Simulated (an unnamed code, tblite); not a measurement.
# The cluster B2N2: which spin state is lowest

Aim: set other spin states of the cluster B2N2 against its singlet, on many levels of theory.

Method: as each input shows; program: unnamed code, Gaussian basis.

Levels to be run: triplet, relaxed (GFN1-xTB, GFN2-xTB, PBE0-D4/def2-TZVP, PBE-D4/def2-TZVP, r2SCAN-D4/def2-TZVP, BLYP-D4/def2-TZVP, LC-ωPBE/def2-TZVP, ωB97X-V/def2-TZVP, ωB97M-V/def2-TZVP, BHLYP-D4/def2-TZVP, PBE+5HF/def2-TZVP, PBE+10HF/def2-TZVP, PBE+15HF/def2-TZVP, PBE+35HF/def2-TZVP, PBE+50HF/def2-TZVP, CCSD(T)/def2-TZVPP, MP2/def2-TZVP, RPA/def2-TZVP); quintet, relaxed (GFN1-xTB, GFN2-xTB, PBE0-D4/def2-TZVP, PBE-D4/def2-TZVP, r2SCAN-D4/def2-TZVP, BLYP-D4/def2-TZVP, LC-ωPBE/def2-TZVP, ωB97X-V/def2-TZVP, ωB97M-V/def2-TZVP, BHLYP-D4/def2-TZVP, PBE+5HF/def2-TZVP, PBE+10HF/def2-TZVP, PBE+15HF/def2-TZVP, PBE+35HF/def2-TZVP, PBE+50HF/def2-TZVP, CCSD(T)/def2-TZVPP, MP2/def2-TZVP, RPA/def2-TZVP); broken-symmetry singlet, at the geometry of the singlet (PBE0-D4/def2-TZVP, PBE-D4/def2-TZVP, r2SCAN-D4/def2-TZVP); the singlet's energies come from earlier runs.

1 further run of the same task is left out (it didn't finish). Runs told in other sessions of the task aren't counted.

## (1) The geometry

The geometry is that of the singlet, from an earlier relaxation (r2SCAN-D4/def2-TZVP). At that level it is the lowest of the isomers that a small search found.

4 atoms, charge 0, spin multiplicity 1.

Atoms are counted from 1 here; the program's logs count them from 0.

Bond lengths: B1–B2 1.493 Å, B1–N3 1.404 Å, B1–N4 1.404 Å, B2–N3 1.404 Å, B2–N4 1.404 Å. Angles: B2–B1–N3 57.9°, B2–B1–N4 57.9°, N3–B1–N4 115.8°, B1–B2–N3 57.9°, B1–B2–N4 57.9°, N3–B2–N4 115.8°, B1–N3–B2 64.2°, B1–N4–B2 64.2°.

## (2) Relaxing the triplet

in.yaml reads:

```yaml
crystal:
  periodic: [false, false, false]
  atoms:
    - {symbol: B, position_ang: [-0.035188, 0.742542, -0.066755]}
    - {symbol: B, position_ang: [0.035144, -0.742551, 0.066733]}
    - {symbol: N, position_ang: [-1.188201, -0.057534, -0.013788]}
    - {symbol: N, position_ang: [1.188245, 0.057533, 0.013800]}
basis:
  gaussian: {orbitals: def2-TZVP}
magnetization: {spin_polarized: true, initial_magnetization: 2}
hamiltonian: {xc: r2scan, dispersion: d4}
scf: {lower_state_search: "off"}
output: {orbitals: {seedname: orbitals}}
relax: {f_tol: 0.02, max_steps: 100}
```

Launch:

```
dft run in.yaml --threads 4 --pin off --events-out ev --progress --plain --max-ram 3916MiB
```

Output (excerpt; [...] marks lines left out):

```text
Functional definition: r2SCAN
  name "r2SCAN"
  cite "Furness, Kaplan, Ning, Perdew & Sun, J. Phys. Chem. Lett. 11, 8208 (2020) doi:10.1021/acs.jpclett.0c02405"
  cite "Furness, Kaplan, Ning, Perdew & Sun, J. Phys. Chem. Lett. 11, 9248 (2020) doi:10.1021/acs.jpclett.0c03077"
  parent r2scan
[...]
648 factors; their error is unknown
[...]
mean field -4327.79218159 eV, -159.0434291904 hartree, gradient 7.9e-6 eV, S^2 2.038717; 0 other end points of the search recorded, 0 dependent functions left out
[...]
reference -4327.79219600 eV, -159.0434297203 hartree; 13, 11 occupied and 111, 113 virtual orbitals, 648 factors
[...]
relax step   5: F+E_penalty+E_count = -4327.98037404 eV  Δ(F+E_penalty+E_count) = -9.998e-5 eV  max|allowed force component| = 1.455e-3 eV/Å  Δτ_max = 0.0012 Å  (14 SCF iters, accepted)
Total energy: -4327.98038852 eV, -159.0503456675 hartree
Atom 0 at    -0.037507     0.791764    -0.071170 Å, force    -0.000056     0.001455    -0.000133 eV/Å
Atom 1 at     0.037506    -0.791769     0.071166 Å, force     0.000096    -0.001453     0.000129 eV/Å
Atom 2 at    -1.186940    -0.057468    -0.013783 Å, force    -0.000877    -0.000038    -0.000008 eV/Å
Atom 3 at     1.186941     0.057463     0.013777 Å, force     0.000837     0.000036     0.000012 eV/Å
Dipole moment:    -0.000000     0.000000     0.000001 e Å
Checks for a lower state left out: stability, starts, cluster_reference, orbital_swaps, neighbouring_geometries, increment
```

It took 4.9 s on 4 threads of Arm Neoverse V1, shared host.

Step by step:

```
step  energy from step 1 (eV)  largest force component (eV/Å)
   1                   0.0000                          3.6992
   2                  -0.1298                          1.7575
   3                  -0.1633                          0.7544
   4                  -0.1737                          0.0575
   5                  -0.1738                          0.0015
```

Distances of close pairs at the start and the end, largest changes first:

```
 bond  before (Å)  after (Å)  change (Å)
B1–B2       1.493      1.592      +0.099
B2–N3       1.404      1.430      +0.026
B1–N3       1.404      1.430      +0.026
B1–N4       1.404      1.430      +0.026
B2–N4       1.404      1.430      +0.026
```

## (3) Triplet, GFN1-xTB

Tight binding, by tblite at 300 K electronic temperature and without a spin-polarisation term:

```python
tblite.interface.Calculator('GFN1-xTB', numbers, positions, charge=0, uhf=2).singlepoint()
```

Energy -244.6343 eV.

## (4) Triplet, GFN2-xTB

Tight binding, by tblite at 300 K electronic temperature and without a spin-polarisation term:

```python
tblite.interface.Calculator('GFN2-xTB', numbers, positions, charge=0, uhf=2).singlepoint()
```

Energy -220.4645 eV.

## (5) Triplet, PBE0-D4/def2-TZVP

start.molden holds the orbitals of an earlier run on this state, given as this run's starting guess.

in.yaml reads:

```yaml
crystal:
  periodic: [false, false, false]
  atoms:
    - {symbol: B, position_ang: [-0.037507, 0.791764, -0.071170]}
    - {symbol: B, position_ang: [0.037506, -0.791769, 0.071166]}
    - {symbol: N, position_ang: [-1.186940, -0.057468, -0.013783]}
    - {symbol: N, position_ang: [1.186941, 0.057463, 0.013777]}
basis:
  gaussian: {orbitals: def2-TZVP, initial_orbitals: start.molden}
magnetization: {spin_polarized: true, initial_magnetization: 2}
hamiltonian: {xc: pbe0, dispersion: d4}
output: {orbitals: {seedname: orbitals}}
```

The command is unchanged.

Output (excerpt; [...] marks lines left out):

```text
Functional definition: PBE0
  name "PBE0"
  cite "Adamo & Barone, J. Chem. Phys. 110, 6158 (1999) doi:10.1063/1.478522"
  cite "Perdew, Burke & Ernzerhof, Phys. Rev. Lett. 77, 3865 (1996) doi:10.1103/PhysRevLett.77.3865"
  parent pbe
[...]
648 factors; their error is unknown
[...]
mean field -4324.87164949 eV, -158.9361016155 hartree, gradient 1.6e-5 eV, S^2 2.036186; 2 other end points of the search recorded, 0 dependent functions left out
reference -4324.87167829 eV, -158.9361026740 hartree; 13, 11 occupied and 111, 113 virtual orbitals, 648 factors
Total energy: -4324.92655435 eV, -158.9381193318 hartree
```

It took 1.4 s on 4 threads of Arm Neoverse V1, shared host.

Report: HOMO -7.81 eV, LUMO -4.61 eV (over both spins); ⟨S²⟩ 2.036 (pure: 2.00).

## (6) Triplet, PBE-D4/def2-TZVP

Changes to in.yaml since step 5:

```diff
@@ -10,3 +10,4 @@
 magnetization: {spin_polarized: true, initial_magnetization: 2}
-hamiltonian: {xc: pbe0, dispersion: d4}
+hamiltonian: {xc: pbe, dispersion: d4}
+scf: {omitted_lower_state_checks: [starts]}
 output: {orbitals: {seedname: orbitals}}
```

The command is unchanged.

Output (excerpt; [...] marks lines left out):

```text
Functional definition: PBE
  name "PBE"
  cite "Perdew, Burke & Ernzerhof, Phys. Rev. Lett. 77, 3865 (1996) doi:10.1103/PhysRevLett.77.3865"
  parent pbe
[...]
648 factors; their error is unknown
[...]
mean field -4324.87974960 eV, -158.9363992890 hartree, gradient 6.3e-6 eV, S^2 2.015489; 0 other end points of the search recorded, 0 dependent functions left out
reference -4324.87978808 eV, -158.9364007030 hartree; 13, 11 occupied and 111, 113 virtual orbitals, 648 factors
Total energy: -4324.94691041 eV, -158.9388674033 hartree
Checks for a lower state left out: starts
```

Run time: 0.8 s. Hardware: 4 threads of Arm Neoverse V1, shared host.

Report: HOMO -6.78 eV, LUMO -5.92 eV (over both spins); ⟨S²⟩ 2.015 (pure: 2.00).

## (7) Triplet, r2SCAN-D4/def2-TZVP

Changes to in.yaml since step 6:

```diff
@@ -10,3 +10,3 @@
 magnetization: {spin_polarized: true, initial_magnetization: 2}
-hamiltonian: {xc: pbe, dispersion: d4}
+hamiltonian: {xc: r2scan, dispersion: d4}
 scf: {omitted_lower_state_checks: [starts]}
```

Launched as before.

Output (excerpt; [...] marks lines left out):

```text
Functional definition: r2SCAN
  name "r2SCAN"
  cite "Furness, Kaplan, Ning, Perdew & Sun, J. Phys. Chem. Lett. 11, 8208 (2020) doi:10.1021/acs.jpclett.0c02405"
  cite "Furness, Kaplan, Ning, Perdew & Sun, J. Phys. Chem. Lett. 11, 9248 (2020) doi:10.1021/acs.jpclett.0c03077"
  parent r2scan
[...]
648 factors; their error is unknown
[...]
mean field -4327.96597616 eV, -159.0498160233 hartree, gradient 1.7e-5 eV, S^2 2.041425; 0 other end points of the search recorded, 0 dependent functions left out
reference -4327.96599064 eV, -159.0498165555 hartree; 13, 11 occupied and 111, 113 virtual orbitals, 648 factors
Total energy: -4327.98038852 eV, -159.0503456675 hartree
Checks for a lower state left out: starts
```

Run time: 1.7 s. Hardware: 4 threads of Arm Neoverse V1, shared host.

Report: HOMO -7.17 eV, LUMO -5.40 eV (over both spins); ⟨S²⟩ 2.041 (pure: 2.00).

## (8) Triplet, BLYP-D4/def2-TZVP

Changes to in.yaml since step 7:

```diff
@@ -10,3 +10,3 @@
 magnetization: {spin_polarized: true, initial_magnetization: 2}
-hamiltonian: {xc: r2scan, dispersion: d4}
+hamiltonian: {xc: {name: BLYP}, dispersion: d4}
 scf: {omitted_lower_state_checks: [starts]}
```

Same command.

Output (excerpt; [...] marks lines left out):

```text
Functional definition: BLYP
  name "BLYP"
  cite "Becke, Phys. Rev. A 38, 3098 (1988) doi:10.1103/PhysRevA.38.3098"
  cite "Lee, Yang & Parr, Phys. Rev. B 37, 785 (1988) doi:10.1103/PhysRevB.37.785"
[...]
648 factors; their error is unknown
[...]
mean field -4329.31002877 eV, -159.0992090456 hartree, gradient 1.3e-5 eV, S^2 2.013224; 0 other end points of the search recorded, 0 dependent functions left out
reference -4329.31030894 eV, -159.0992193416 hartree; 13, 11 occupied and 111, 113 virtual orbitals, 648 factors
Total energy: -4329.46679608 eV, -159.1049701378 hartree
Checks for a lower state left out: starts
```

Run time: 0.8 s. Hardware: 4 threads of Arm Neoverse V1, shared host.

HOMO -6.57 eV, LUMO -5.79 eV (over both spins); ⟨S²⟩ 2.013 (pure: 2.00).

## (9) Triplet, LC-ωPBE/def2-TZVP

Changes to in.yaml since step 8:

```diff
@@ -10,3 +10,3 @@
 magnetization: {spin_polarized: true, initial_magnetization: 2}
-hamiltonian: {xc: {name: BLYP}, dispersion: d4}
+hamiltonian: {xc: {name: LC-wPBE}}
 scf: {omitted_lower_state_checks: [starts]}
```

Launched as before.

Output (excerpt; [...] marks lines left out):

```text
Functional definition: LC-wPBE
  name "LC-wPBE"
  cite "Vydrov & Scuseria, J. Chem. Phys. 125, 234109 (2006) doi:10.1063/1.2409292"
  cite "Heyd & Scuseria, J. Chem. Phys. 120, 7274 (2004) doi:10.1063/1.1668634"
  cite "Ernzerhof & Perdew, J. Chem. Phys. 109, 3313 (1998) doi:10.1063/1.476928"
  cite "Perdew, Burke & Ernzerhof, Phys. Rev. Lett. 77, 3865 (1996) doi:10.1103/PhysRevLett.77.3865"
  parent pbe
[...]
648 factors; their error is unknown
210 factors; integrals over basis functions are off by at most 2.1e-5 eV
[...]
mean field -4326.32001886 eV, -158.9893282081 hartree, gradient 1.6e-5 eV, S^2 2.059430; 0 other end points of the search recorded, 0 dependent functions left out
reference -4326.32001887 eV, -158.9893282084 hartree; 13, 11 occupied and 111, 113 virtual orbitals, 648 factors
Total energy: -4326.32001887 eV, -158.9893282084 hartree
Checks for a lower state left out: starts
```

Wall time 1.1 s (4 threads of Arm Neoverse V1, shared host).

From the report: HOMO -10.27 eV, LUMO -2.26 eV (over both spins); ⟨S²⟩ 2.059 (pure: 2.00).

## (10) Triplet, ωB97X-V/def2-TZVP

Changes to in.yaml since step 9:

```diff
@@ -10,3 +10,3 @@
 magnetization: {spin_polarized: true, initial_magnetization: 2}
-hamiltonian: {xc: {name: LC-wPBE}}
+hamiltonian: {xc: {name: wB97X-V}}
 scf: {omitted_lower_state_checks: [starts]}
```

Same command.

Output (excerpt; [...] marks lines left out):

```text
Functional definition: wB97X-V
  name "wB97X-V"
  cite "Mardirossian & Head-Gordon, Phys. Chem. Chem. Phys. 16, 9904 (2014) doi:10.1039/C3CP54374A"
  cite "Becke, J. Chem. Phys. 107, 8554 (1997) doi:10.1063/1.475007"
  cite "Vydrov & Van Voorhis, J. Chem. Phys. 133, 244103 (2010) doi:10.1063/1.3521275"
[...]
      + integral(e_c_pw_opposite_spin*poly(b97_u_opposite, cos0, cos1)) + vv10(b, c)
[...]
648 factors; their error is unknown
152 factors; integrals over basis functions are off by at most 1.2e-5 eV
[...]
mean field -4328.53257119 eV, -159.0706380063 hartree, gradient 1.6e-5 eV, S^2 2.038756; 0 other end points of the search recorded, 0 dependent functions left out
reference -4328.53257075 eV, -159.0706379901 hartree; 13, 11 occupied and 111, 113 virtual orbitals, 648 factors
Total energy: -4328.53257075 eV, -159.0706379901 hartree
Checks for a lower state left out: starts
```

Wall time 2.6 s (4 threads of Arm Neoverse V1, shared host).

Report: HOMO -9.74 eV, LUMO -2.44 eV (over both spins); ⟨S²⟩ 2.039 (pure: 2.00).

## (11) Triplet, ωB97M-V/def2-TZVP

Changes to in.yaml since step 10:

```diff
@@ -10,3 +10,3 @@
 magnetization: {spin_polarized: true, initial_magnetization: 2}
-hamiltonian: {xc: {name: wB97X-V}}
+hamiltonian: {xc: {name: wB97M-V}}
 scf: {omitted_lower_state_checks: [starts]}
```

Launched as before.

Output (excerpt; [...] marks lines left out):

```text
Functional definition: wB97M-V
  name "wB97M-V"
  cite "Mardirossian & Head-Gordon, J. Chem. Phys. 144, 214110 (2016) doi:10.1063/1.4952647"
  cite "Becke, J. Chem. Phys. 107, 8554 (1997) doi:10.1063/1.475007"
  cite "Vydrov & Van Voorhis, J. Chem. Phys. 133, 244103 (2010) doi:10.1063/1.3521275"
  # Of w^i u^j: cxij and so on, Table III.
[...]
  gx(w, u) = 1 - cx + cx01*u + cx10*w
[...]
648 factors; their error is unknown
152 factors; integrals over basis functions are off by at most 1.2e-5 eV
[...]
mean field -4328.82093650 eV, -159.0812352362 hartree, gradient 9.3e-6 eV, S^2 2.027166; 0 other end points of the search recorded, 0 dependent functions left out
reference -4328.82097768 eV, -159.0812367495 hartree; 13, 11 occupied and 111, 113 virtual orbitals, 648 factors
Total energy: -4328.82097768 eV, -159.0812367495 hartree
Checks for a lower state left out: starts
```

It took 2.7 s on 4 threads of Arm Neoverse V1, shared host.

From the report: HOMO -9.47 eV, LUMO -2.53 eV (over both spins); ⟨S²⟩ 2.027 (pure: 2.00).

## (12) Triplet, BHLYP-D4/def2-TZVP

Changes to in.yaml since step 11:

```diff
@@ -10,3 +10,3 @@
 magnetization: {spin_polarized: true, initial_magnetization: 2}
-hamiltonian: {xc: {name: wB97M-V}}
+hamiltonian: {xc: {name: BHLYP}, dispersion: d4}
 scf: {omitted_lower_state_checks: [starts]}
```

The command is unchanged.

Output (excerpt; [...] marks lines left out):

```text
Functional definition: BHLYP
  name "BHLYP"
  cite "Becke, J. Chem. Phys. 98, 1372 (1993) doi:10.1063/1.464304"
  cite "Becke, Phys. Rev. A 38, 3098 (1988) doi:10.1103/PhysRevA.38.3098"
  cite "Lee, Yang & Parr, Phys. Rev. B 37, 785 (1988) doi:10.1103/PhysRevB.37.785"
[...]
756 factors; their error is unknown
[...]
mean field -4327.69481270 eV, -159.0398509500 hartree, gradient 1.1e-5 eV, S^2 2.059618; 0 other end points of the search recorded, 0 dependent functions left out
reference -4327.69495230 eV, -159.0398560800 hartree; 13, 11 occupied and 111, 113 virtual orbitals, 756 factors
Total energy: -4327.77518706 eV, -159.0428046532 hartree
Checks for a lower state left out: starts
```

Run time: 1.1 s. Hardware: 4 threads of Arm Neoverse V1, shared host.

HOMO -8.61 eV, LUMO -3.19 eV (over both spins); ⟨S²⟩ 2.060 (pure: 2.00).

## (13) Triplet, PBE+5HF/def2-TZVP

Changes to in.yaml since step 12:

```diff
@@ -10,3 +10,3 @@
 magnetization: {spin_polarized: true, initial_magnetization: 2}
-hamiltonian: {xc: {name: BHLYP}, dispersion: d4}
+hamiltonian: {xc: {text: "exchange = 0.95*pbe_x + 0.05*exact_x\ncorrelation = pbe_c"}}
 scf: {omitted_lower_state_checks: [starts]}
```

Launched as before.

Output (excerpt; [...] marks lines left out):

```text
Functional definition: unnamed
[...]
648 factors; their error is unknown
[...]
mean field -4324.86458951 eV, -158.9358421660 hartree, gradient 1.4e-5 eV, S^2 2.018918; 0 other end points of the search recorded, 0 dependent functions left out
reference -4324.86462604 eV, -158.9358435085 hartree; 13, 11 occupied and 111, 113 virtual orbitals, 648 factors
Total energy: -4324.86462604 eV, -158.9358435085 hartree
Checks for a lower state left out: starts
```

It took 0.95 s on 4 threads of Arm Neoverse V1, shared host.

HOMO -6.98 eV, LUMO -5.66 eV (over both spins); ⟨S²⟩ 2.019 (pure: 2.00).

## (14) Triplet, PBE+10HF/def2-TZVP

Changes to in.yaml since step 13:

```diff
@@ -10,3 +10,3 @@
 magnetization: {spin_polarized: true, initial_magnetization: 2}
-hamiltonian: {xc: {text: "exchange = 0.95*pbe_x + 0.05*exact_x\ncorrelation = pbe_c"}}
+hamiltonian: {xc: {text: "exchange = 0.90*pbe_x + 0.10*exact_x\ncorrelation = pbe_c"}}
 scf: {omitted_lower_state_checks: [starts]}
```

Same command.

Output (excerpt; [...] marks lines left out):

```text
Functional definition: unnamed
[...]
648 factors; their error is unknown
[...]
mean field -4324.85634621 eV, -158.9355392301 hartree, gradient 2.1e-5 eV, S^2 2.022723; 0 other end points of the search recorded, 0 dependent functions left out
reference -4324.85638080 eV, -158.9355405013 hartree; 13, 11 occupied and 111, 113 virtual orbitals, 648 factors
Total energy: -4324.85638080 eV, -158.9355405013 hartree
Checks for a lower state left out: starts
```

Wall time 0.95 s (4 threads of Arm Neoverse V1, shared host).

Report: HOMO -7.19 eV, LUMO -5.40 eV (over both spins); ⟨S²⟩ 2.023 (pure: 2.00).

## (15) Triplet, PBE+15HF/def2-TZVP

Changes to in.yaml since step 14:

```diff
@@ -10,3 +10,3 @@
 magnetization: {spin_polarized: true, initial_magnetization: 2}
-hamiltonian: {xc: {text: "exchange = 0.90*pbe_x + 0.10*exact_x\ncorrelation = pbe_c"}}
+hamiltonian: {xc: {text: "exchange = 0.85*pbe_x + 0.15*exact_x\ncorrelation = pbe_c"}}
 scf: {omitted_lower_state_checks: [starts]}
```

The command is unchanged.

Output (excerpt; [...] marks lines left out):

```text
Functional definition: unnamed
[...]
648 factors; their error is unknown
[...]
mean field -4324.85487044 eV, -158.9354849967 hartree, gradient 2.6e-5 eV, S^2 2.026882; 0 other end points of the search recorded, 0 dependent functions left out
reference -4324.85490310 eV, -158.9354861969 hartree; 13, 11 occupied and 111, 113 virtual orbitals, 648 factors
Total energy: -4324.85490310 eV, -158.9354861969 hartree
Checks for a lower state left out: starts
```

It took 0.95 s on 4 threads of Arm Neoverse V1, shared host.

HOMO -7.39 eV, LUMO -5.14 eV (over both spins); ⟨S²⟩ 2.027 (pure: 2.00).

## (16) Triplet, PBE+35HF/def2-TZVP

Changes to in.yaml since step 15:

```diff
@@ -10,3 +10,3 @@
 magnetization: {spin_polarized: true, initial_magnetization: 2}
-hamiltonian: {xc: {text: "exchange = 0.85*pbe_x + 0.15*exact_x\ncorrelation = pbe_c"}}
+hamiltonian: {xc: {text: "exchange = 0.65*pbe_x + 0.35*exact_x\ncorrelation = pbe_c"}}
 scf: {omitted_lower_state_checks: [starts]}
```

Same command.

Output (excerpt; [...] marks lines left out):

```text
Functional definition: unnamed
[...]
696 factors; their error is unknown
[...]
mean field -4324.91389455 eV, -158.9376540928 hartree, gradient 2.3e-5 eV, S^2 2.046676; 0 other end points of the search recorded, 0 dependent functions left out
reference -4324.91391951 eV, -158.9376550100 hartree; 13, 11 occupied and 111, 113 virtual orbitals, 696 factors
Total energy: -4324.91391951 eV, -158.9376550100 hartree
Checks for a lower state left out: starts
```

It took 0.9 s on 4 threads of Arm Neoverse V1, shared host.

From the report: HOMO -8.22 eV, LUMO -4.08 eV (over both spins); ⟨S²⟩ 2.047 (pure: 2.00).

## (17) Triplet, PBE+50HF/def2-TZVP

Changes to in.yaml since step 16:

```diff
@@ -10,3 +10,3 @@
 magnetization: {spin_polarized: true, initial_magnetization: 2}
-hamiltonian: {xc: {text: "exchange = 0.65*pbe_x + 0.35*exact_x\ncorrelation = pbe_c"}}
+hamiltonian: {xc: {text: "exchange = 0.50*pbe_x + 0.50*exact_x\ncorrelation = pbe_c"}}
 scf: {omitted_lower_state_checks: [starts]}
```

Launched as before.

Output (excerpt; [...] marks lines left out):

```text
Functional definition: unnamed
[...]
756 factors; their error is unknown
[...]
mean field -4325.02262936 eV, -158.9416500234 hartree, gradient 1.9e-5 eV, S^2 2.064317; 0 other end points of the search recorded, 0 dependent functions left out
reference -4325.02264857 eV, -158.9416507292 hartree; 13, 11 occupied and 111, 113 virtual orbitals, 756 factors
Total energy: -4325.02264857 eV, -158.9416507292 hartree
Checks for a lower state left out: starts
```

Run time: 0.95 s. Hardware: 4 threads of Arm Neoverse V1, shared host.

HOMO -8.83 eV, LUMO -3.29 eV (over both spins); ⟨S²⟩ 2.064 (pure: 2.00).

## (18) Triplet, CCSD(T)/def2-TZVPP

in.yaml reads:

```yaml
crystal:
  periodic: [false, false, false]
  atoms:
    - {symbol: B, position_ang: [-0.037507, 0.791764, -0.071170]}
    - {symbol: B, position_ang: [0.037506, -0.791769, 0.071166]}
    - {symbol: N, position_ang: [-1.186940, -0.057468, -0.013783]}
    - {symbol: N, position_ang: [1.186941, 0.057463, 0.013777]}
basis:
  gaussian: {orbitals: def2-TZVPP, initial_orbitals: start.molden}
magnetization: {spin_polarized: true, initial_magnetization: 2}
correlation: {method: ccsd_t}
scf: {omitted_lower_state_checks: [starts, cluster_reference]}
output: {orbitals: {seedname: orbitals}}
```

Launched as before.

Output (excerpt; [...] marks lines left out):

```text
Functional definition: HF
  name "HF"
  cite "Fock, Z. Phys. 61, 126 (1930) doi:10.1007/BF01340294"
  parent pbe
[...]
798 factors; integrals over basis functions are off by at most 9.4e-4 eV
[...]
mean field -4305.10846980 eV, -158.2098181576 hartree, gradient 3.0e-6 eV, S^2 2.160681; 0 other end points of the search recorded, 0 dependent functions left out
[...]
reference -4305.10846980 eV, -158.2098181576 hartree; 9, 7 occupied and 111, 113 virtual orbitals, 798 factors
second order -14.07681059 eV of doubles, -0.00000000 eV of singles
cycle   1  -13.89576386 eV  change    1.8e-1 eV  update   1.2e-1
[...]
cycle  12  -14.58476565 eV  change    7.6e-6 eV  update   4.2e-6
perturbative correction -0.87816353 eV, -0.0322719144 hartree
Total energy: -4320.57139897 eV, -158.7780703236 hartree
Checks for a lower state left out: starts, cluster_reference
```

Run time: 6.5 s. Hardware: 4 threads of Arm Neoverse V1, shared host; peak memory 0.88 GiB.

Hartree-Fock HOMO -10.30 eV, LUMO -0.05 eV (over both spins); ⟨S²⟩ 2.161 (pure: 2.00); T1 0.030. Doubts: spin contamination.

(Part 1 of 3 ends here.)
